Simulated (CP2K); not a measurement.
**r2SCAN/6-311+G(d,p) run of SF4 (sulfur tetrafluoride)**

Aim: the energy change on altering one bond length of SF4 (sulfur tetrafluoride) at r2SCAN/6-311+G**, from 2 runs. 

Program for the calculation: CP2K 2026.2.

1 further run of the same task is left out (set aside as unsound or not needed).

**What was measured.**

From NIST CCCBDB, for the gas: dipole moment 0.63 D.

How close the calculation comes is told below.

### Step 1. The molecule

The species is SF4 (5 atoms), meant as a singlet with charge 0. SMILES: `FS(F)(F)F`. Geometry: relaxed at PBE0-D4/def2-TZVP.

Bond lengths: F1–S2 1.553 Å, S2–F3 1.649 Å, S2–F4 1.649 Å, S2–F5 1.553 Å. Angles: F1–S2–F3 87.6°, F1–S2–F4 87.6°, F1–S2–F5 101.3°, F3–S2–F4 172.5°, F3–S2–F5 87.6°, F4–S2–F5 87.6°.

### Step 2. The energy at r2SCAN/6-311+G(d,p)

Input file molecule.xyz:

```xyz
5

F     -0.561200    -0.228000     1.172800
S      0.064000    -0.357400    -0.243000
F      1.536700    -0.462000     0.491400
F     -1.440100    -0.077300    -0.858200
F      0.400600     1.124600    -0.563100
```

Input file molecule.inp:

```
&GLOBAL
   PROJECT_NAME molecule
   RUN_TYPE ENERGY
   PRINT_LEVEL MEDIUM
&END GLOBAL
&FORCE_EVAL
   METHOD QS
   &DFT
      BASIS_SET_FILE_NAME ./6_311pgss.basis
      POTENTIAL_FILE_NAME POTENTIAL
      &QS
         METHOD GAPW
         EPS_DEFAULT 1.0E-10
      &END QS
      &MGRID
         CUTOFF 280
         REL_CUTOFF 50
         NGRIDS 4
      &END MGRID
      &POISSON
         PERIODIC NONE
         POISSON_SOLVER MULTIPOLE
      &END POISSON
      &SCF
         SCF_GUESS ATOMIC
         EPS_SCF 1.0E-07
         MAX_SCF 150
         ADDED_MOS 5
         &DIAGONALIZATION
            ALGORITHM STANDARD
         &END DIAGONALIZATION
         &MIXING
            METHOD BROYDEN_MIXING
            ALPHA 0.4
            NBUFFER 4
         &END MIXING
      &END SCF
      &XC
         &XC_FUNCTIONAL
            &MGGA_X_R2SCAN
            &END MGGA_X_R2SCAN
            &MGGA_C_R2SCAN
            &END MGGA_C_R2SCAN
         &END XC_FUNCTIONAL
      &END XC
      &PRINT
         &MOMENTS
            PERIODIC F
            REFERENCE COM
            MAX_MOMENT 1
         &END MOMENTS
         &MO ON
            ENERGIES T
            OCCUPATION_NUMBERS T
            NDIGITS 6
            &EACH
               QS_SCF 0
            &END EACH
            ADD_LAST NUMERIC
         &END MO
         &LOWDIN ON
         &END LOWDIN
         &HIRSHFELD OFF
         &END HIRSHFELD
      &END PRINT
   &END DFT
   &SUBSYS
      &CELL
         ABC 11.6 10.2 10.6
         PERIODIC NONE
      &END CELL
      &TOPOLOGY
         COORD_FILE_NAME molecule.xyz
         COORD_FILE_FORMAT XYZ
         &CENTER_COORDINATES
         &END CENTER_COORDINATES
      &END TOPOLOGY
      &KIND F
         BASIS_SET 6-311pGss
         POTENTIAL ALL
         LEBEDEV_GRID 194
         RADIAL_GRID 100
      &END KIND
      &KIND S
         BASIS_SET 6-311pGss
         POTENTIAL ALL
         LEBEDEV_GRID 194
         RADIAL_GRID 100
      &END KIND
   &END SUBSYS
&END FORCE_EVAL
```

Launch:

```
$ OMP_NUM_THREADS=1 cp2k.psmp -i molecule.inp -o molecule.out
```

Standard output:

```text
CP2K| version string:                                       CP2K version 2026.2
[...]
 GLOBAL| Method name                                                        CP2K
[...]
 GLOBAL| Run type                                                         ENERGY
[...]
 DFT| Spin restricted Kohn-Sham (RKS) calculation                            RKS
 DFT| Multiplicity                                                             1
[...]
 DFT| Charge                                                                   0
[...]
 FUNCTIONAL| MGGA_X_R2SCAN:
[...]
 FUNCTIONAL| MGGA_C_R2SCAN:
[...]
 QS| Method:                                                                GAPW
[...]
 QS| Density cutoff [a.u.]:                                                140.0
[...]
 QS| Relative density cutoff [a.u.]:                                        25.0
[...]
                             - Atoms:                                          5
[...]
                             - Spherical basis functions:                    118
[...]
 Number of electrons:                                                         52
[...]
     1 NoMix/Diag. 0.40E+00    1.8     0.82327756      -798.3688606251 -7.98E+02
[...]
    35 Broy./Diag. 0.40E+00    1.9     0.00000004      -797.4236449526 -2.23E-07
  *** SCF run converged in    35 steps ***
[...]
  Overlap energy of the core charge distribution:               0.00000006004242
  Self energy of the core charge distribution:               -590.19705086803276
  Core Hamiltonian energy:                                   -246.54367837887432
  Hartree energy:                                              83.61219620947459
  Exchange-correlation energy:                                -21.64595367027261
[...]
                     Mulliken Population Analysis
 #  Atom  Element  Kind  Atomic population                           Net charge
       1     F        1          9.151252                             -0.151252
       2     S        2         15.339901                              0.660099
       3     F        1          9.179089                             -0.179089
       4     F        1          9.178654                             -0.178654
       5     F        1          9.151103                             -0.151103
 # Total charge                             52.000000                  0.000000
[...]
  Dipole moment [Debye]
    X=  0.1195731E+00 Y= -0.6581235E+00 Z= -0.4503410E+00  Total=      0.8063691
 ENERGY| Total FORCE_EVAL ( QS ) energy [hartree]           -797.423644952584937
[...]
```

It took 62 s on 1 thread of AMD EPYC 9R14 (Zen 4), shared host; peak memory 1 GiB.

### Step 3. The distorted shape, same level

Input file molecule.xyz:

```xyz
5

F     -0.611700    -0.450345     1.220825
S      0.013500    -0.579745    -0.194975
F      1.486200    -0.684345     0.539425
F     -1.490600    -0.299645    -0.810175
F      0.400600     1.124600    -0.563100
```

Input file job.inp:

```
&GLOBAL
    PROJECT_NAME job
    RUN_TYPE ENERGY
    PRINT_LEVEL MEDIUM
&END
&FORCE_EVAL
    METHOD Quickstep
    &DFT
        BASIS_SET_FILE_NAME ./6_311pgss.basis
        POTENTIAL_FILE_NAME POTENTIAL
        &QS
            METHOD GAPW
            EPS_DEFAULT 1.0E-10
        &END
        &MGRID
            CUTOFF 280
            REL_CUTOFF 50
            NGRIDS 4
        &END
        &POISSON
            PERIODIC NONE
            POISSON_SOLVER MULTIPOLE
        &END
        &SCF
            SCF_GUESS ATOMIC
            EPS_SCF 1.0E-07
            MAX_SCF 80
            ADDED_MOS 3
            &DIAGONALIZATION
                ALGORITHM STANDARD
            &END
            &MIXING
                METHOD DIRECT_P_MIXING
                ALPHA 0.4
            &END
        &END
        &XC
            &XC_FUNCTIONAL
                &MGGA_X_R2SCAN
                &END
                &MGGA_C_R2SCAN
                &END
            &END
        &END
        &PRINT
            &MOMENTS
                PERIODIC F
                REFERENCE COM
                MAX_MOMENT 1
            &END
            &MO ON
                ENERGIES T
                OCCUPATION_NUMBERS T
                NDIGITS 6
                &EACH
                    QS_SCF 0
                &END
                ADD_LAST NUMERIC
            &END
            &LOWDIN ON
            &END
            &HIRSHFELD OFF
            &END
        &END
    &END
    &SUBSYS
        &CELL
            ABC 11.6 10.4 10.6
            PERIODIC NONE
        &END
        &TOPOLOGY
            COORD_FILE_NAME molecule.xyz
            COORD_FILE_FORMAT XYZ
            &CENTER_COORDINATES
            &END
        &END
        &KIND F
            BASIS_SET 6-311pGss
            POTENTIAL ALL
            LEBEDEV_GRID 194
            RADIAL_GRID 100
        &END
        &KIND S
            BASIS_SET 6-311pGss
            POTENTIAL ALL
            LEBEDEV_GRID 194
            RADIAL_GRID 100
        &END
    &END
&END
```

Launch:

```
$ OMP_NUM_THREADS=1 cp2k.psmp -i job.inp > job.out 2>&1
```

Standard output:

```text
CP2K| version string:                                       CP2K version 2026.2
[...]
 GLOBAL| Method name                                                        CP2K
[...]
 GLOBAL| Run type                                                         ENERGY
[...]
 DFT| Spin restricted Kohn-Sham (RKS) calculation                            RKS
 DFT| Multiplicity                                                             1
[...]
 DFT| Charge                                                                   0
[...]
 FUNCTIONAL| MGGA_X_R2SCAN:
[...]
 FUNCTIONAL| MGGA_C_R2SCAN:
[...]
 QS| Method:                                                                GAPW
[...]
 QS| Density cutoff [a.u.]:                                                140.0
[...]
 QS| Relative density cutoff [a.u.]:                                        25.0
[...]
                             - Atoms:                                          5
[...]
                             - Spherical basis functions:                    118
[...]
 Number of electrons:                                                         52
[...]
     1 P_Mix/Diag. 0.40E+00    1.7     0.80250879      -798.1336565064 -7.98E+02
[...]
    18 DIIS/Diag.  0.16E-06    1.8     0.00000010      -797.4144358852  4.48E-11
  *** SCF run converged in    18 steps ***
[...]
  Overlap energy of the core charge distribution:               0.00000003220933
  Self energy of the core charge distribution:               -590.19705086803276
  Core Hamiltonian energy:                                   -246.89592166969635
  Hartree energy:                                              83.85141443309207
  Exchange-correlation energy:                                -21.54171873899012
[...]
                     Mulliken Population Analysis
 #  Atom  Element  Kind  Atomic population                           Net charge
       1     F        1          9.116265                             -0.116265
       2     S        2         15.355982                              0.644018
       3     F        1          9.142757                             -0.142757
       4     F        1          9.142485                             -0.142485
       5     F        1          9.242510                             -0.242510
 # Total charge                             52.000000                 -0.000000
[...]
  Dipole moment [Debye]
    X= -0.1631486E+00 Y= -0.1684383E+01 Z= -0.1205711E+00  Total=      1.6965552
 ENERGY| Total FORCE_EVAL ( QS ) energy [hartree]           -797.414435885204512
[...]
```

Run time: 33 s. Hardware: 1 thread of AMD EPYC 9R14 (Zen 4), shared host; peak memory 0.75 GiB.

### Step 4. Summary of results

At r2SCAN/6-311+G**:

```
                                                         quantity          value
                                        first shape: total energy  -797.42364 Eh
                                       first shape: dipole moment         0.81 D
                                         first shape: HOMO energy       -8.90 eV
                                         first shape: LUMO energy       -3.25 eV
                                       first shape: HOMO–LUMO gap        5.66 eV
                                    distorted shape: total energy  -797.41444 Eh
                                   distorted shape: dipole moment         1.70 D
                                     distorted shape: HOMO energy       -9.28 eV
                                     distorted shape: LUMO energy       -4.66 eV
                                   distorted shape: HOMO–LUMO gap        4.62 eV
energy change with the S2–F5 bond stretched from 1.553 to 1.786 Å       0.251 eV
```

**Reading.** With the S2–F5 bond stretched from 1.553 to 1.786 Å the energy rises by 0.25 eV (5.8 kcal/mol). The first shape isn't relaxed at this level, so the change isn't measured from a minimum. Experiment gives 0.63 D for the dipole moment (NIST CCCBDB), so the computed value is 0.18 D (28 %) too high.
